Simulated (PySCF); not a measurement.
**C4H5FO: NMR shifts at several levels of theory**

Aim: compute the NMR shifts of C4H5FO (`O=C(F)C1CC1`) at several levels, and see how far they spread and what each costs.

The runs use PySCF 2.14.0, with density-fitted response routines of our own; the level of theory stands in each step. All values are computed, except where a source is named. Atoms count from 0, in the outputs and in this text.

**Measured values to compare with.**

Pretsch, Buehlmann, Badertscher, Structure Determination of Organic Compounds, 4th ed. (2009) reports, for a solution: 1H shift of H6 against TMS 1.66 ppm.

The runs below are set against these values where they give the same quantity.

## (1) Starting geometry

11 atoms, charge 0, multiplicity 1; geometry from: GFN2-xTB. The atoms were then displaced at random by about 0.01 Å, so the start is not that level's minimum.

Bonds of the start (Å): O0–C1 1.19, C1–F2 1.36, C1–C3 1.42, C3–C4 1.55, C4–C5 1.49, C5–C3 1.54, C3–H6 1.09, C4–H7 1.06, C4–H8 1.05, C5–H9 1.08, C5–H10 1.07.

## (2) Geometry optimisation at PBE0-D3(BJ)/def2-SVP

Job settings and geometry (Å):

```
{"job": {"xc": "PBE0", "basis": "def2-SVP", "d3": "d3bj", "grid": 1, "shake": 0.01, "kind": "geom"}, "charge": 0, "multiplicity": 1}
O      2.002900    -0.353740    -0.908310
C      1.517410    -0.037080     0.133990
F      2.348170     0.200870     1.181710
C      0.162650     0.140780     0.537920
C     -0.901850    -0.763140    -0.130890
C     -0.838060     0.678890    -0.500710
H     -0.000500     0.416380     1.576670
H     -1.697200    -1.099140     0.491460
H     -0.526490    -1.478880    -0.804330
H     -1.604150     1.345800    -0.141390
H     -0.424750     0.923430    -1.451790
```

On the command line:

```
$ OMP_NUM_THREADS=1 python probes_run.py task.json out
```

The driver reads the jobs from task.json and runs them one after another.

Log:

```text
step   0  E = -329.88667345  max force = 0.050756
step   1  E = -329.88602426  max force = 0.025290
step   2  E = -329.88871050  max force = 0.015790
step   3  E = -329.89082659  max force = 0.011237
step   4  E = -329.89192927  max force = 0.006205
step   5  E = -329.89213250  max force = 0.001918
step   6  E = -329.89219277  max force = 0.001138
step   7  E = -329.89223624  max force = 0.000932
step   8  E = -329.89225515  max force = 0.000831
step   9  E = -329.89226458  max force = 0.000557
step  10  E = -329.89226817  max force = 0.000289
optimisation converged
```

It took 46 s on 1 thread of Arm Neoverse V1, shared host; peak memory 0.46 GiB.

The steps of the relaxation: (the energy doesn't fall at every step)

| step | energy from step 0 (eV) | largest force component (eV/Å) |
| --- | --- | --- |
| 0 | 0.0000 | 2.6100 |
| 1 | 0.0177 | 1.3005 |
| 2 | -0.0554 | 0.8120 |
| 3 | -0.1130 | 0.5778 |
| 4 | -0.1430 | 0.3191 |
| 5 | -0.1485 | 0.0986 |
| 6 | -0.1502 | 0.0585 |
| 7 | -0.1514 | 0.0479 |
| 8 | -0.1519 | 0.0427 |
| 9 | -0.1521 | 0.0286 |
| 10 | -0.1522 | 0.0149 |

Distances of close pairs at the start and the end, largest changes first:

| bond | before (Å) | after (Å) | change (Å) |
| --- | --- | --- | --- |
| C1–C3 | 1.425 | 1.474 | +0.049 |
| C4–H8 | 1.052 | 1.093 | +0.041 |
| C3–C4 | 1.548 | 1.514 | -0.035 |
| C4–H7 | 1.064 | 1.092 | +0.028 |
| C5–H10 | 1.065 | 1.093 | +0.027 |
| C3–C5 | 1.539 | 1.513 | -0.026 |
| C1–F2 | 1.358 | 1.340 | -0.018 |
| C5–H9 | 1.077 | 1.092 | +0.015 |

The next job starts from the end point, and lists it.

| at the end point | value |
| --- | --- |
| point group (found at 0.08 Å tolerance) | Cs |
| rotational constants (GHz, main isotopes) | 7.600, 2.691, 2.348 |
| dipole moment (D) | 3.14 |

## (3) Nuclear shieldings: KT2/pcSseg-2

Job settings and geometry (Å):

```
{"job": {"kind": "nmr", "xc": "KT2", "basis": "pcSseg-2", "pop": false}, "charge": 0, "multiplicity": 1}
O      1.830482     0.078783    -1.184895
C      1.331403     0.706452    -0.310229
F      1.949369     1.780414     0.200107
C      0.037131     0.460127     0.351331
C     -0.374881    -0.986312     0.521400
C     -1.055172    -0.153685    -0.496643
H     -0.237619     1.176066     1.127540
H     -0.903960    -1.235531     1.443977
H      0.340629    -1.735145     0.173060
H     -2.073824     0.193166    -0.308841
H     -0.802752    -0.327397    -1.545602
```

Level: GIAO KT2/pcSseg-2 NMR shielding, non-relativistic, gas phase.

Log:

```text
coarse grid: 9616 points
cycle   1  E = -335.5188152454  dE =  9.431e-01  |g| = 1.071e+00  |ddm| = 2.461e+00
cycle   2  E = -334.4979376616  dE =  1.021e+00  |g| = 2.453e+00  |ddm| = 2.317e+00
cycle   3  E = -335.6691118182  dE = -1.171e+00  |g| = 5.367e-01  |ddm| = 1.993e+00
cycle   4  E = -335.7219593724  dE = -5.285e-02  |g| = 1.593e-01  |ddm| = 4.389e-01
cycle   5  E = -335.7251134805  dE = -3.154e-03  |g| = 5.807e-02  |ddm| = 1.010e-01
cycle   6  E = -335.7258358657  dE = -7.224e-04  |g| = 1.631e-02  |ddm| = 5.532e-02
cycle   7  E = -335.7258889260  dE = -5.306e-05  |g| = 4.548e-03  |ddm| = 1.340e-02
cycle   8  E = -335.7258932798  dE = -4.354e-06  |g| = 1.481e-03  |ddm| = 5.525e-03
final grid: 94504 points
cycle   9  E = -335.7395268356  dE = -4.353e-04  |g| = 2.300e-02  |ddm| = 2.101e-01
cycle  10  E = -335.7392660850  dE =  2.608e-04  |g| = 4.582e-02  |ddm| = 3.813e-02
cycle  11  E = -335.7396085617  dE = -3.425e-04  |g| = 2.879e-03  |ddm| = 2.710e-02
cycle  12  E = -335.7396090982  dE = -5.365e-07  |g| = 2.433e-03  |ddm| = 2.958e-03
cycle  13  E = -335.7396101840  dE = -1.086e-06  |g| = 4.753e-04  |ddm| = 1.352e-03
cycle  14  E = -335.7396102267  dE = -4.268e-08  |g| = 1.544e-04  |ddm| = 3.787e-04
cycle  15  E = -335.7396102320  dE = -5.379e-09  |g| = 3.605e-05  |ddm| = 1.388e-04
cycle  16  E = -335.7396102324  dE = -3.060e-10  |g| = 6.908e-06  |ddm| = 3.717e-05
converged SCF energy = -335.7396102324

GIAO shielding tensors (ppm)
atom      isotropic    diamagn.    paramagn.     s11        s22        s33       span
  0 O      -39.155     393.199    -432.354   -282.673   -109.699    274.905    557.578
  1 C       13.131     252.414    -239.283    -91.360     41.008     89.745    181.105
  2 F      110.409     469.065    -358.655   -120.611    185.961    265.877    386.488
  3 C      171.074     251.611     -80.537    137.459    149.153    226.609     89.150
  4 C      168.952     250.586     -81.633    139.943    168.746    198.168     58.225
  5 C      169.331     250.673     -81.342    140.569    168.785    198.639     58.070
  6 H       29.656      30.678      -1.022     23.105     27.791     38.072     14.968
  7 H       30.180      29.560       0.621     24.930     25.910     39.701     14.771
  8 H       30.050      31.145      -1.095     24.950     27.326     37.873     12.924
  9 H       30.176      29.558       0.618     24.923     25.916     39.689     14.766
 10 H       30.031      31.181      -1.150     24.889     27.315     37.890     13.001
```

Run time: 48 s. Hardware: 1 thread of Arm Neoverse V1, shared host; peak memory 0.95 GiB.

Shifts follow as δ = σ(reference) − σ, with reference shieldings (ppm) from runs at the same level and on the same kind of geometry: 1H TMS 31.18, 13C TMS 182.3, 19F CFCl3 136.3, 17O H2O 324.4. The references are single molecules in the gas phase, so shifts against H2O, NH3, PH3, H3PO4 or CFCl3 are not on the usual liquid scales and can be off by tens of ppm. Atoms listed in one row are averaged.

| atoms | environment | σ (ppm) | δ (ppm) | measured |
| --- | --- | --- | --- | --- |
| C1 | carbonyl carbon | 13.1 | 169.1 | – |
| C4, C5 | three-membered-ring carbon | 169.1 | 13.1 | – |
| C3 | three-membered-ring carbon | 171.1 | 11.2 | – |
| H6 | hydrogen on a three-membered-ring carbon | 29.66 | 1.52 | 1.66 |
| H8, H10 | hydrogen on a three-membered-ring carbon | 30.04 | 1.14 | – |
| H7, H9 | hydrogen on a three-membered-ring carbon | 30.18 | 1.00 | – |
| O0 | carbonyl oxygen | -39.2 | 363.5 | – |
| F2 | fluorine bonded to C | 110.4 | 25.9 | – |

Measured data from: solution, not stated per compound (mostly CDCl3 or CCl4); Pretsch, Buehlmann, Badertscher, Structure Determination of Organic Compounds, 4th ed. (2009), against TMS.

Ring of atoms C3, C4, C5: NICS(0) -44.2, NICS(1) -8.7, NICS(1)zz -24.6 ppm (means of both faces).

In rings of three or four atoms NICS is ruled by the nearby σ bonds, so it says little on aromaticity.

## (4) NMR shieldings: KT3/pcSseg-2

Settings changed since step 3:

```diff
@@ -1,2 +1,2 @@
-{"job": {"kind": "nmr", "xc": "KT2", "basis": "pcSseg-2", "pop": false}, "charge": 0, "multiplicity": 1}
+{"job": {"kind": "nmr", "xc": "KT3", "basis": "pcSseg-2", "pop": false}, "charge": 0, "multiplicity": 1}
 O      1.830482     0.078783    -1.184895
```

Method: GIAO KT3/pcSseg-2 NMR shielding, non-relativistic, gas phase.

Log:

```text
coarse grid: 9616 points
cycle   1  E = -335.1000848891  dE =  9.281e-01  |g| = 1.073e+00  |ddm| = 2.357e+00
cycle   2  E = -334.0822435659  dE =  1.018e+00  |g| = 2.453e+00  |ddm| = 2.580e+00
cycle   3  E = -335.2517143921  dE = -1.169e+00  |g| = 5.372e-01  |ddm| = 2.233e+00
cycle   4  E = -335.3054786292  dE = -5.376e-02  |g| = 1.537e-01  |ddm| = 4.545e-01
cycle   5  E = -335.3084139882  dE = -2.935e-03  |g| = 5.773e-02  |ddm| = 1.015e-01
cycle   6  E = -335.3091386265  dE = -7.246e-04  |g| = 1.591e-02  |ddm| = 5.819e-02
cycle   7  E = -335.3091889214  dE = -5.029e-05  |g| = 4.453e-03  |ddm| = 1.271e-02
cycle   8  E = -335.3091932215  dE = -4.300e-06  |g| = 1.278e-03  |ddm| = 5.113e-03
final grid: 94504 points
cycle   9  E = -335.3175185382  dE = -3.749e-04  |g| = 2.458e-02  |ddm| = 1.709e-01
cycle  10  E = -335.3170484357  dE =  4.701e-04  |g| = 5.762e-02  |ddm| = 4.406e-02
cycle  11  E = -335.3175977325  dE = -5.493e-04  |g| = 7.685e-03  |ddm| = 3.451e-02
cycle  12  E = -335.3176088537  dE = -1.112e-05  |g| = 1.323e-03  |ddm| = 4.404e-03
cycle  13  E = -335.3176091238  dE = -2.701e-07  |g| = 3.928e-04  |ddm| = 1.201e-03
cycle  14  E = -335.3176091593  dE = -3.548e-08  |g| = 1.128e-04  |ddm| = 5.067e-04
cycle  15  E = -335.3176091622  dE = -2.906e-09  |g| = 2.653e-05  |ddm| = 1.127e-04
cycle  16  E = -335.3176091623  dE = -1.587e-10  |g| = 5.240e-06  |ddm| = 2.649e-05
converged SCF energy = -335.3176091623

GIAO shielding tensors (ppm)
atom      isotropic    diamagn.    paramagn.     s11        s22        s33       span
  0 O      -37.763     396.697    -434.460   -279.810   -109.313    275.836    555.646
  1 C       14.142     252.065    -237.923    -90.854     42.112     91.167    182.021
  2 F      116.166     470.429    -354.263   -113.194    193.352    268.341    381.534
  3 C      169.919     252.685     -82.766    136.394    148.534    224.830     88.436
  4 C      167.678     251.401     -83.723    139.269    167.461    196.304     57.035
  5 C      168.051     251.525     -83.474    139.880    167.502    196.769     56.889
  6 H       29.824      30.874      -1.050     23.307     28.051     38.113     14.806
  7 H       30.338      29.793       0.545     25.143     26.198     39.672     14.530
  8 H       30.193      31.787      -1.594     25.121     27.576     37.884     12.763
  9 H       30.334      29.797       0.537     25.136     26.205     39.661     14.526
 10 H       30.174      31.831      -1.657     25.059     27.563     37.900     12.841
```

Run time: 48 s. Hardware: 1 thread of Arm Neoverse V1, shared host; peak memory 0.95 GiB.

This run: δ C1 167.2, C4 13.4, C3 11.4, O0 361.6, H6 1.53, H8 1.17 ppm (means over like atoms).

## (5) Nuclear shieldings: B97-D/pcSseg-2

Settings changed since step 4:

```diff
@@ -1,2 +1,2 @@
-{"job": {"kind": "nmr", "xc": "KT3", "basis": "pcSseg-2", "pop": false}, "charge": 0, "multiplicity": 1}
+{"job": {"kind": "nmr", "xc": "B97-D", "basis": "pcSseg-2", "pop": false}, "charge": 0, "multiplicity": 1}
 O      1.830482     0.078783    -1.184895
```

Method: GIAO B97-D/pcSseg-2 NMR shielding, non-relativistic, gas phase.

Log:

```text
coarse grid: 9616 points
cycle   1  E = -330.2117847086  dE =  8.964e-01  |g| = 1.046e+00  |ddm| = 2.341e+00
cycle   2  E = -329.1532765764  dE =  1.059e+00  |g| = 2.493e+00  |ddm| = 2.259e+00
cycle   3  E = -330.3547496607  dE = -1.201e+00  |g| = 5.355e-01  |ddm| = 1.960e+00
cycle   4  E = -330.4066064805  dE = -5.186e-02  |g| = 1.577e-01  |ddm| = 4.326e-01
cycle   5  E = -330.4096322934  dE = -3.026e-03  |g| = 5.742e-02  |ddm| = 9.897e-02
cycle   6  E = -330.4103221827  dE = -6.899e-04  |g| = 1.695e-02  |ddm| = 5.233e-02
cycle   7  E = -330.4103781247  dE = -5.594e-05  |g| = 4.862e-03  |ddm| = 1.303e-02
cycle   8  E = -330.4103832246  dE = -5.100e-06  |g| = 1.282e-03  |ddm| = 5.238e-03
final grid: 94504 points
cycle   9  E = -330.4052939646  dE = -1.455e-04  |g| = 1.694e-02  |ddm| = 8.939e-02
cycle  10  E = -330.4051596162  dE =  1.343e-04  |g| = 3.354e-02  |ddm| = 2.697e-02
cycle  11  E = -330.4053368198  dE = -1.772e-04  |g| = 1.128e-03  |ddm| = 1.885e-02
cycle  12  E = -330.4053369782  dE = -1.584e-07  |g| = 7.385e-04  |ddm| = 1.552e-03
cycle  13  E = -330.4053370837  dE = -1.055e-07  |g| = 3.063e-04  |ddm| = 5.857e-04
cycle  14  E = -330.4053370984  dE = -1.472e-08  |g| = 1.132e-04  |ddm| = 2.289e-04
cycle  15  E = -330.4053371011  dE = -2.610e-09  |g| = 2.152e-05  |ddm| = 8.249e-05
cycle  16  E = -330.4053371012  dE = -9.868e-11  |g| = 3.959e-06  |ddm| = 1.995e-05
converged SCF energy = -330.4053371012

GIAO shielding tensors (ppm)
atom      isotropic    diamagn.    paramagn.     s11        s22        s33       span
  0 O      -48.840     396.766    -445.606   -295.937   -128.214    277.632    573.570
  1 C        6.560     252.051    -245.491   -102.651     37.055     85.277    187.928
  2 F      114.282     470.347    -356.065   -118.436    199.695    261.586    380.022
  3 C      165.537     251.432     -85.895    130.921    144.860    220.831     89.909
  4 C      163.948     251.051     -87.103    134.563    164.810    192.470     57.907
  5 C      164.321     251.181     -86.860    135.170    164.850    192.943     57.773
  6 H       29.834      31.554      -1.720     23.414     28.182     37.908     14.494
  7 H       30.369      30.154       0.215     25.251     26.308     39.548     14.298
  8 H       30.211      31.544      -1.333     25.199     27.665     37.769     12.571
  9 H       30.366      30.162       0.203     25.244     26.315     39.537     14.292
 10 H       30.191      31.584      -1.392     25.136     27.652     37.786     12.650
```

Wall time 48 s (1 thread of Arm Neoverse V1, shared host); peak memory 0.95 GiB.

In short: δ C1 172.5, C4 14.9, C3 13.5, O0 374.0, H6 1.56, H8 1.19 ppm (means over like atoms).

(Part 1 of 2 ends here.)
